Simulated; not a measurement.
# AlH₆PSi: one molecule under many settings

Aim: run AlH₆PSi under a spread of inputs, and see what each costs and gives.

Computed with an electronic-structure code, Gaussian basis. Level: the settings change from run to run.

### Step 1. The geometry

An earlier PBE0-D4 in a triple-zeta def2 set relaxation fixed the geometry.

9 atoms, charge 0, spin multiplicity 1.

Atoms are counted from 1 here; the program's logs count them from 0.

Bond lengths: Al1–Si2 2.455 Å, Al1–H4 1.588 Å, Al1–H5 1.589 Å, Si2–P3 2.268 Å, Si2–H6 1.491 Å, Si2–H7 1.494 Å, P3–H8 1.421 Å, P3–H9 1.421 Å. Angles: Si2–Al1–H4 119.3°, Si2–Al1–H5 121.4°, H4–Al1–H5 119.3°, Al1–Si2–P3 109.4°, Al1–Si2–H6 113.3°, Al1–Si2–H7 109.4°, P3–Si2–H6 112.2°, P3–Si2–H7 105.2°, H6–Si2–H7 106.9°, Si2–P3–H8 95.3°, Si2–P3–H9 94.4°, H8–P3–H9 93.3°.

### Step 2. BHLYP/aug-pcseg-2

Set apart from the defaults: D3(BJ) with three-body dispersion, high accuracy.

The input, in.yaml:

```yaml
crystal:
  periodic: [false, false, false]
  atoms:
    - {symbol: Al, position_ang: [-1.345714, 0.748515, -1.285769]}
    - {symbol: Si, position_ang: [0.741543, 0.265683, -0.087312]}
    - {symbol: P, position_ang: [0.513071, -1.668660, 1.075127]}
    - {symbol: H, position_ang: [-2.001537, -0.379516, -2.191093]}
    - {symbol: H, position_ang: [-2.061820, 2.161312, -1.164895]}
    - {symbol: H, position_ang: [1.199838, 1.391127, 0.777397]}
    - {symbol: H, position_ang: [1.832151, 0.004032, -1.073975]}
    - {symbol: H, position_ang: [1.626260, -1.441371, 1.927850]}
    - {symbol: H, position_ang: [-0.415291, -1.127322, 2.005470]}
basis:
  gaussian: {orbitals: aug-pcseg-2}
hamiltonian: {xc: {name: BHLYP}, dispersion: d3bjatm}
accuracy: high
```

Started as:

```sh
> dft run in.yaml --threads 2 --pin off --events-out ev --progress --plain --max-ram 4352MiB
```

The program printed:

```text
Functional definition: BHLYP
  name "BHLYP"
  cite "Becke, J. Chem. Phys. 98, 1372 (1993) doi:10.1063/1.464304"
  cite "Becke, Phys. Rev. A 38, 3098 (1988) doi:10.1103/PhysRevA.38.3098"
  cite "Lee, Yang & Parr, Phys. Rev. B 37, 785 (1988) doi:10.1103/PhysRevB.37.785"
  parameter a = 0.5
  exchange = (1 - a)*b88_x + a*exact_x
  correlation = lyp_c
4489 factors; integrals over basis functions are off by at most 3.2e-9 eV
mean field evaluation 1: about -23860.5285 eV, gradient 1.5e1 eV
mean field evaluation 2: about -23861.2136 eV, gradient 7.5e0 eV
mean field evaluation 4: about -23861.3783 eV, gradient 3.7e-1 eV
mean field evaluation 8: about -23861.4819 eV, gradient 5.5e-2 eV
mean field evaluation 16: about -23861.4819 eV, gradient 3.8e-5 eV
mean field -23861.48193459 eV, -876.8932872028 hartree, gradient 1.0e-8 eV, S^2 0.000000; 0 other end points of the search recorded, 0 dependent functions left out
reference -23861.48197484 eV, -876.8932886820 hartree; 24, 24 occupied and 264, 264 virtual orbitals, 4489 factors
Total energy: -23861.80843722 eV, -876.9052859533 hartree
```

Run time: 28 s. Hardware: 2 threads of INTEL XEON PLATINUM 8581C at 2.10GHz, shared host; peak memory 2.5 GiB.

### Step 3. PBE0/def2-TZVPP

Options: atoms shaken by 0.15 Å, D4 dispersion.

The input, in.yaml:

```yaml
crystal:
  periodic: [false, false, false]
  atoms:
    - {symbol: Al, position_ang: [-1.460359, 0.680524, -1.267802]}
    - {symbol: Si, position_ang: [0.416627, 0.453186, -0.146286]}
    - {symbol: P, position_ang: [0.436160, -1.428016, 1.145475]}
    - {symbol: H, position_ang: [-1.856666, -0.481842, -2.491849]}
    - {symbol: H, position_ang: [-2.082239, 2.126134, -1.334744]}
    - {symbol: H, position_ang: [1.230469, 1.020450, 1.016856]}
    - {symbol: H, position_ang: [1.827384, 0.046664, -0.881107]}
    - {symbol: H, position_ang: [1.405410, -1.565111, 2.003359]}
    - {symbol: H, position_ang: [-0.625257, -1.082844, 2.014250]}
basis:
  gaussian: {orbitals: def2-TZVPP}
hamiltonian: {xc: {name: PBE0}, dispersion: d4}
```

The command is unchanged.

The program printed:

```text
Functional definition: PBE0
  name "PBE0"
  cite "Adamo & Barone, J. Chem. Phys. 110, 6158 (1999) doi:10.1063/1.478522"
  cite "Perdew, Burke & Ernzerhof, Phys. Rev. Lett. 77, 3865 (1996) doi:10.1103/PhysRevLett.77.3865"
  parent pbe
  parameter a = 0.25
  parameter kappa = 0.804
  parameter beta = 0.06672455060314922
  exchange = (1 - a)*pbe_x(kappa = kappa, mu = beta*pi^2/3) + a*exact_x
  correlation = pbe_c(beta = beta)
1245 factors; their error is unknown
mean field evaluation 1: about -23847.7503 eV, gradient 1.9e1 eV
mean field evaluation 2: about -23847.5049 eV, gradient 2.2e1 eV
mean field evaluation 4: about -23849.0681 eV, gradient 1.2e0 eV
mean field evaluation 8: about -23849.0990 eV, gradient 2.3e-1 eV
mean field evaluation 16: about -23849.0991 eV, gradient 2.3e-5 eV
mean field -23849.09911044 eV, -876.4382268086 hartree, gradient 2.3e-5 eV, S^2 0.000000; 0 other end points of the search recorded, 0 dependent functions left out
reference -23849.09914752 eV, -876.4382281713 hartree; 24, 24 occupied and 186, 186 virtual orbitals, 1245 factors
Total energy: -23849.27096642 eV, -876.4445423994 hartree
```

Wall time 1.9 s (2 threads of INTEL XEON PLATINUM 8581C at 2.10GHz, shared host); peak memory 0.38 GiB.

### Step 4. CAM-B3LYP/x2c-TZVPPall

Set apart from the defaults: D4 dispersion.

The input, in.yaml:

```yaml
crystal:
  periodic: [false, false, false]
  atoms:
    - {symbol: Al, position_ang: [-1.345714, 0.748515, -1.285769]}
    - {symbol: Si, position_ang: [0.741543, 0.265683, -0.087312]}
    - {symbol: P, position_ang: [0.513071, -1.668660, 1.075127]}
    - {symbol: H, position_ang: [-2.001537, -0.379516, -2.191093]}
    - {symbol: H, position_ang: [-2.061820, 2.161312, -1.164895]}
    - {symbol: H, position_ang: [1.199838, 1.391127, 0.777397]}
    - {symbol: H, position_ang: [1.832151, 0.004032, -1.073975]}
    - {symbol: H, position_ang: [1.626260, -1.441371, 1.927850]}
    - {symbol: H, position_ang: [-0.415291, -1.127322, 2.005470]}
basis:
  gaussian: {orbitals: x2c-TZVPPall}
hamiltonian: {xc: {name: CAM-B3LYP}, dispersion: d4}
```

Launched as before.

The program printed (excerpt; [...] marks lines left out):

```text
Functional definition: CAM-B3LYP
  name "CAM-B3LYP"
  cite "Yanai, Tew & Handy, Chem. Phys. Lett. 393, 51 (2004) doi:10.1016/j.cplett.2004.06.011"
  cite "Iikura, Tsuneda, Yanai & Hirao, J. Chem. Phys. 115, 3540 (2001) doi:10.1063/1.1383587"
  cite "Becke, Phys. Rev. A 38, 3098 (1988) doi:10.1103/PhysRevA.38.3098"
  cite "Lee, Yang & Parr, Phys. Rev. B 37, 785 (1988) doi:10.1103/PhysRevB.37.785"
  cite "Vosko, Wilk & Nusair, Can. J. Phys. 58, 1200 (1980) doi:10.1139/p80-159"
[...]
  # Exact exchange under (alpha + beta erf(omega r))/r, Becke's under what is left of 1/r.
[...]
1241 factors; their error is unknown
313 factors; integrals over basis functions are off by at most 2.1e-5 eV
[...]
mean field -23912.54182434 eV, -878.7697035414 hartree, gradient 5.7e-5 eV, S^2 0.000000; 0 other end points of the search recorded, 0 dependent functions left out
reference -23912.54197875 eV, -878.7697092161 hartree; 24, 24 occupied and 186, 186 virtual orbitals, 1241 factors
Total energy: -23912.71652317 eV, -878.7761236051 hartree
Relativity: scalar
```

Run time: 2.2 s. Hardware: 2 threads of INTEL XEON PLATINUM 8581C at 2.10GHz, shared host; peak memory 0.45 GiB.

### Step 5. RPA/STO-3G

This run has charge +1, multiplicity 2.

in.yaml: that of step 4 with these lines changed.

```diff
@@ -13,3 +13,6 @@
 basis:
-  gaussian: {orbitals: x2c-TZVPPall}
-hamiltonian: {xc: {name: CAM-B3LYP}, dispersion: d4}
+  gaussian: {orbitals: STO-3G}
+total_charge: 1
+magnetization: {spin_polarized: true, initial_magnetization: 1}
+hamiltonian: {xc: {name: HF}}
+correlation: {method: rpa}
```

The command is unchanged.

The program printed:

```text
Functional definition: HF
  name "HF"
  cite "Fock, Z. Phys. 61, 126 (1930) doi:10.1007/BF01340294"
  parent pbe
  exchange = exact_x
  correlation = 0
362 factors; integrals over basis functions are off by at most 7.1e-5 eV
mean field evaluation 1: about -23530.2650 eV, gradient 1.2e1 eV
mean field evaluation 2: about -23530.2900 eV, gradient 1.2e1 eV
mean field evaluation 4: about -23531.7937 eV, gradient 1.2e0 eV
mean field evaluation 8: about -23531.9214 eV, gradient 6.8e-1 eV
mean field evaluation 16: about -23532.3518 eV, gradient 1.8e-5 eV
mean field evaluation 32: about -23532.2312 eV, gradient 2.6e0 eV
mean field -23532.35178764 eV, -864.7979773948 hartree, gradient 1.3e-6 eV, S^2 0.759222; 4 other end points of the search recorded, 0 dependent functions left out
15 core orbitals not correlated: weight in the atoms' cores, before any rotation towards them, 0.999 or more for the frozen orbitals, at most 0.000 for the correlated occupied ones
reference -23532.35178764 eV, -864.7979773948 hartree; 9, 8 occupied and 9, 10 virtual orbitals, 362 factors
Total energy: -23536.52805646 eV, -864.9514524432 hartree
```

It took 0.3 s on 2 threads of INTEL XEON PLATINUM 8581C at 2.10GHz, shared host.

⟨S²⟩ 0.759.

### Step 6. PBE-QIDH/def2-TZVP

This run has a point charge of 2.00 e beside it, high accuracy, the search for lower states set to light.

in.yaml: that of step 5 with these lines changed.

```diff
@@ -13,6 +13,6 @@
 basis:
-  gaussian: {orbitals: STO-3G}
-total_charge: 1
-magnetization: {spin_polarized: true, initial_magnetization: 1}
-hamiltonian: {xc: {name: HF}}
-correlation: {method: rpa}
+  gaussian: {orbitals: def2-TZVP, point_charges: [{charge: 2.00, position_ang: [6.335, 0.781, -0.148]}]}
+hamiltonian: {xc: {name: PBE-QIDH}}
+accuracy: high
+scf: {lower_state_search: light}
+output: {forces: true}
```

Launched as before.

The program printed (excerpt; [...] marks lines left out):

```text
Functional definition: PBE-QIDH
  name "PBE-QIDH"
  cite "Brémond, Sancho-García, Pérez-Jiménez & Adamo, J. Chem. Phys. 141, 031101 (2014) doi:10.1063/1.4890314"
  cite "Perdew, Burke & Ernzerhof, Phys. Rev. Lett. 77, 3865 (1996) doi:10.1103/PhysRevLett.77.3865"
[...]
2733 factors; integrals over basis functions are off by at most 6.5e-9 eV
[...]
mean field -23840.38981304 eV, -876.1181660326 hartree, gradient 6.0e-8 eV, S^2 0.000000; 0 other end points of the search recorded, 0 dependent functions left out
15 core orbitals not correlated: weight in the atoms' cores, before any rotation towards them, 1.000 or more for the frozen orbitals, at most 0.000 for the correlated occupied ones
reference -23840.38981441 eV, -876.1181660831 hartree; 9, 9 occupied and 123, 123 virtual orbitals, 2733 factors
second order -10.82968564 eV of doubles, -0.00000000 eV of singles
[...]
Total energy: -23843.99970963 eV, -876.2508272853 hartree
Atom 0 at    -1.345714     0.748515    -1.285769 Å, force    -0.651277     0.140814    -0.332363 eV/Å
Atom 1 at     0.741543     0.265683    -0.087312 Å, force    -0.256525    -0.094729     0.182487 eV/Å
Atom 2 at     0.513071    -1.668660     1.075127 Å, force     0.082251     0.167976     0.167954 eV/Å
Atom 3 at    -2.001537    -0.379516    -2.191093 Å, force     0.246467     0.064226     0.169934 eV/Å
Atom 4 at    -2.061820     2.161312    -1.164895 Å, force     0.251424    -0.155654     0.075616 eV/Å
Atom 5 at     1.199838     1.391127     0.777397 Å, force     0.187608    -0.028618    -0.063509 eV/Å
Atom 6 at     1.832151     0.004032    -1.073975 Å, force     0.271160     0.039504     0.012324 eV/Å
Atom 7 at     1.626260    -1.441371     1.927850 Å, force    -0.090731    -0.040628    -0.040443 eV/Å
Atom 8 at    -0.415291    -1.127322     2.005470 Å, force     0.138571    -0.066892    -0.168244 eV/Å
Dipole moment:    -0.601502     0.071764     0.031854 e Å
```

It took 19 s on 2 threads of INTEL XEON PLATINUM 8581C at 2.10GHz, shared host; peak memory 0.72 GiB.

Largest force 0.745 eV/Å, dipole 2.91 D.

### Step 7. BLYP/6-31G*

This run has D4 dispersion, the search for lower states set to light.

in.yaml: that of step 6 with these lines changed.

```diff
@@ -13,6 +13,4 @@
 basis:
-  gaussian: {orbitals: def2-TZVP, point_charges: [{charge: 2.00, position_ang: [6.335, 0.781, -0.148]}]}
-hamiltonian: {xc: {name: PBE-QIDH}}
-accuracy: high
+  gaussian: {orbitals: "6-31G*"}
+hamiltonian: {xc: {name: BLYP}, dispersion: d4}
 scf: {lower_state_search: light}
-output: {forces: true}
```

The command is unchanged.

The program printed:

```text
Functional definition: BLYP
  name "BLYP"
  cite "Becke, Phys. Rev. A 38, 3098 (1988) doi:10.1103/PhysRevA.38.3098"
  cite "Lee, Yang & Parr, Phys. Rev. B 37, 785 (1988) doi:10.1103/PhysRevB.37.785"
  parameter beta = 0.0042
  parameter a = 0.04918
  parameter b = 0.132
  parameter c = 0.2533
  parameter d = 0.349
  exchange = b88_x(beta = beta)
  correlation = lyp_c(a = a, b = b, c = c, d = d)
892 factors; their error is unknown
mean field evaluation 1: about -23856.5487 eV, gradient 2.0e1 eV
mean field evaluation 2: about -23857.1775 eV, gradient 1.7e1 eV
mean field evaluation 4: about -23858.3225 eV, gradient 7.5e-1 eV
mean field evaluation 8: about -23858.2740 eV, gradient 1.2e-1 eV
mean field -23858.27399988 eV, -876.7753977768 hartree, gradient 7.6e-5 eV, S^2 0.000000; 0 other end points of the search recorded, 0 dependent functions left out
reference -23858.27439759 eV, -876.7754123921 hartree; 24, 24 occupied and 45, 45 virtual orbitals, 892 factors
Total energy: -23858.69224527 eV, -876.7907680112 hartree
```

Run time: 0.6 s. Hardware: 2 threads of INTEL XEON PLATINUM 8581C at 2.10GHz, shared host.

### Step 8. B3LYP5/cc-pVTZ

Set apart from the defaults: unrestricted orbitals, a grid of angular degree 11, high accuracy.

in.yaml: that of step 7 with these lines changed.

```diff
@@ -13,4 +13,6 @@
 basis:
-  gaussian: {orbitals: "6-31G*"}
-hamiltonian: {xc: {name: BLYP}, dispersion: d4}
-scf: {lower_state_search: light}
+  gaussian: {orbitals: cc-pVTZ, final_grid: {core_spheres: 5, valence_spheres: 4, degree: 11}}
+magnetization: {spin_polarized: true, initial_magnetization: 0}
+hamiltonian: {xc: {name: B3LYP5}}
+accuracy: high
+output: {forces: true}
```

Launched as before.

The program printed (excerpt; [...] marks lines left out):

```text
Functional definition: B3LYP5
  name "B3LYP5"
  cite "Stephens, Devlin, Chabalowski & Frisch, J. Phys. Chem. 98, 11623 (1994) doi:10.1021/j100096a001"
  cite "Becke, Phys. Rev. A 38, 3098 (1988) doi:10.1103/PhysRevA.38.3098"
  cite "Lee, Yang & Parr, Phys. Rev. B 37, 785 (1988) doi:10.1103/PhysRevB.37.785"
  cite "Vosko, Wilk & Nusair, Can. J. Phys. 58, 1200 (1980) doi:10.1139/p80-159"
[...]
3272 factors; integrals over basis functions are off by at most 4.0e-9 eV
[...]
mean field -23858.37746868 eV, -876.7792001848 hartree, gradient 3.2e-8 eV, S^2 0.000000; 0 other end points of the search recorded, 0 dependent functions left out
[...]
reference -23858.37753468 eV, -876.7792026104 hartree; 24, 24 occupied and 162, 162 virtual orbitals, 3272 factors
Total energy: -23858.37753468 eV, -876.7792026104 hartree
Atom 0 at    -1.345714     0.748515    -1.285769 Å, force    -0.072602     0.045218    -0.088042 eV/Å
Atom 1 at     0.741543     0.265683    -0.087312 Å, force     0.072027     0.246451    -0.111176 eV/Å
Atom 2 at     0.513071    -1.668660     1.075127 Å, force     0.000727    -0.180649     0.223517 eV/Å
Atom 3 at    -2.001537    -0.379516    -2.191093 Å, force     0.005273     0.028697     0.004077 eV/Å
Atom 4 at    -2.061820     2.161312    -1.164895 Å, force     0.000129    -0.036365    -0.012319 eV/Å
Atom 5 at     1.199838     1.391127     0.777397 Å, force     0.025180    -0.011563    -0.013896 eV/Å
Atom 6 at     1.832151     0.004032    -1.073975 Å, force    -0.009432     0.005657    -0.001838 eV/Å
Atom 7 at     1.626260    -1.441371     1.927850 Å, force     0.014411    -0.033004    -0.042148 eV/Å
Atom 8 at    -0.415291    -1.127322     2.005470 Å, force    -0.035713    -0.064442     0.041825 eV/Å
Dipole moment:    -0.003575     0.134825     0.040729 e Å
```

It took 11 s on 2 threads of INTEL XEON PLATINUM 8581C at 2.10GHz, shared host; peak memory 1.1 GiB.

Largest force 0.287 eV/Å, dipole 0.68 D, ⟨S²⟩ 0.000.

### Step 9. PBE-QIDH/aug-pcseg-2

This run has multiplicity 3, atoms shaken by 0.03 Å.

The input, in.yaml:

```yaml
crystal:
  periodic: [false, false, false]
  atoms:
    - {symbol: Al, position_ang: [-1.354658, 0.711659, -1.226210]}
    - {symbol: Si, position_ang: [0.722186, 0.287235, -0.111528]}
    - {symbol: P, position_ang: [0.484767, -1.709968, 1.067686]}
    - {symbol: H, position_ang: [-2.026065, -0.362014, -2.215903]}
    - {symbol: H, position_ang: [-2.080939, 2.215203, -1.171782]}
    - {symbol: H, position_ang: [1.190518, 1.411451, 0.777214]}
    - {symbol: H, position_ang: [1.790644, -0.025042, -1.071691]}
    - {symbol: H, position_ang: [1.599863, -1.473259, 1.915320]}
    - {symbol: H, position_ang: [-0.436176, -1.175905, 1.987368]}
basis:
  gaussian: {orbitals: aug-pcseg-2}
magnetization: {spin_polarized: true, initial_magnetization: 2}
hamiltonian: {xc: {name: PBE-QIDH}}
```

The command is unchanged.

The program printed (excerpt; [...] marks lines left out):

```text
Functional definition: PBE-QIDH
  name "PBE-QIDH"
  cite "Brémond, Sancho-García, Pérez-Jiménez & Adamo, J. Chem. Phys. 141, 031101 (2014) doi:10.1063/1.4890314"
  cite "Perdew, Burke & Ernzerhof, Phys. Rev. Lett. 77, 3865 (1996) doi:10.1103/PhysRevLett.77.3865"
[...]
1775 factors; integrals over basis functions are off by at most 4.4e-4 eV
[...]
mean field -23836.55357048 eV, -875.9771867190 hartree, gradient 4.9e-6 eV, S^2 2.010645; 2 other end points of the search recorded, 0 dependent functions left out
15 core orbitals not correlated: weight in the atoms' cores, before any rotation towards them, 1.000 or more for the frozen orbitals, at most 0.000 for the correlated occupied ones
reference -23836.55359519 eV, -875.9771876271 hartree; 10, 8 occupied and 263, 265 virtual orbitals, 1775 factors
second order -11.09275858 eV of doubles, -0.00000000 eV of singles
Total energy: -23840.25118139 eV, -876.1130714134 hartree
```

It took 20 s on 2 threads of INTEL XEON PLATINUM 8581C at 2.10GHz, shared host; peak memory 1.2 GiB.

⟨S²⟩ 2.011.

### Step 10. revPBE0/cc-pVTZ-DK

Set apart from the defaults: multiplicity 3, D3(BJ) dispersion, high accuracy.

The input, in.yaml:

```yaml
crystal:
  periodic: [false, false, false]
  atoms:
    - {symbol: Al, position_ang: [-1.345714, 0.748515, -1.285769]}
    - {symbol: Si, position_ang: [0.741543, 0.265683, -0.087312]}
    - {symbol: P, position_ang: [0.513071, -1.668660, 1.075127]}
    - {symbol: H, position_ang: [-2.001537, -0.379516, -2.191093]}
    - {symbol: H, position_ang: [-2.061820, 2.161312, -1.164895]}
    - {symbol: H, position_ang: [1.199838, 1.391127, 0.777397]}
    - {symbol: H, position_ang: [1.832151, 0.004032, -1.073975]}
    - {symbol: H, position_ang: [1.626260, -1.441371, 1.927850]}
    - {symbol: H, position_ang: [-0.415291, -1.127322, 2.005470]}
basis:
  gaussian: {orbitals: cc-pVTZ-DK}
magnetization: {spin_polarized: true, initial_magnetization: 2}
hamiltonian: {xc: {name: revPBE0}, dispersion: d3bj}
accuracy: high
```

The command is unchanged.

The program printed (excerpt; [...] marks lines left out):

```text
Functional definition: revPBE0
  name "revPBE0"
  cite "Zhang & Yang, Phys. Rev. Lett. 80, 890 (1998) doi:10.1103/PhysRevLett.80.890"
  cite "Adamo & Barone, J. Chem. Phys. 110, 6158 (1999) doi:10.1063/1.478522"
  cite "Perdew, Burke & Ernzerhof, Phys. Rev. Lett. 77, 3865 (1996) doi:10.1103/PhysRevLett.77.3865"
[...]
3280 factors; integrals over basis functions are off by at most 4.1e-9 eV
[...]
mean field -23904.63558749 eV, -878.4791546963 hartree, gradient 6.0e-8 eV, S^2 2.005933; 2 other end points of the search recorded, 0 dependent functions left out
reference -23904.63559191 eV, -878.4791548587 hartree; 25, 23 occupied and 161, 163 virtual orbitals, 3280 factors
Total energy: -23905.05309673 eV, -878.4944978778 hartree
Relativity: scalar
```

Run time: 17 s. Hardware: 2 threads of INTEL XEON PLATINUM 8581C at 2.10GHz, shared host; peak memory 1.2 GiB.

⟨S²⟩ 2.006.

### Step 11. The runs in one table

```csv
level,charge,multiplicity,geometry,functions,energy (eV),time
BHLYP/aug-pcseg-2,0,1,relaxed,288,-23861.808,28 s
PBE0/def2-TZVPP,0,1,shaken,210,-23849.271,1.9 s
CAM-B3LYP/x2c-TZVPPall,0,1,relaxed,210,-23912.717,2.2 s
RPA/STO-3G,1,2,relaxed,33,-23536.528,0.3 s
PBE-QIDH/def2-TZVP,0,1,"relaxed, point charge",147,-23844.000,19 s
BLYP/6-31G*,0,1,relaxed,69,-23858.692,0.6 s
B3LYP5/cc-pVTZ,0,1,relaxed,186,-23858.378,11 s
PBE-QIDH/aug-pcseg-2,0,3,shaken,288,-23840.251,20 s
revPBE0/cc-pVTZ-DK,0,3,relaxed,186,-23905.053,17 s
```

### Step 12. Summary of results

| quantity | value |
| --- | --- |
| runs | 9 |
| quickest | RPA/STO-3G, 0.3 s |
| slowest | BHLYP/aug-pcseg-2, 28 s |
| spread of total energies, same state and geometry | 54.3 eV |

In words: Run time spans a factor of 92, from RPA/STO-3G to BHLYP/aug-pcseg-2. The jobs differ in tasks and options as well as level. Total energies at one charge and spin differ by 54 eV between levels, so only differences within one level mean anything. Some of these runs are scalar-relativistic and others not, which shifts the totals of all-electron atoms past neon by eV; core potentials, where a basis has them, take the core out of the total altogether. At the PBE0-D4/def2-TZVP geometry and in the same state, runs without warnings or point charges leave forces up to 0.29 eV/Å (B3LYP5/cc-pVTZ).

Hardware for the timed runs behind this: 2 threads of Intel Xeon Platinum 8581C. The machines were shared with other jobs. The program was a development build.
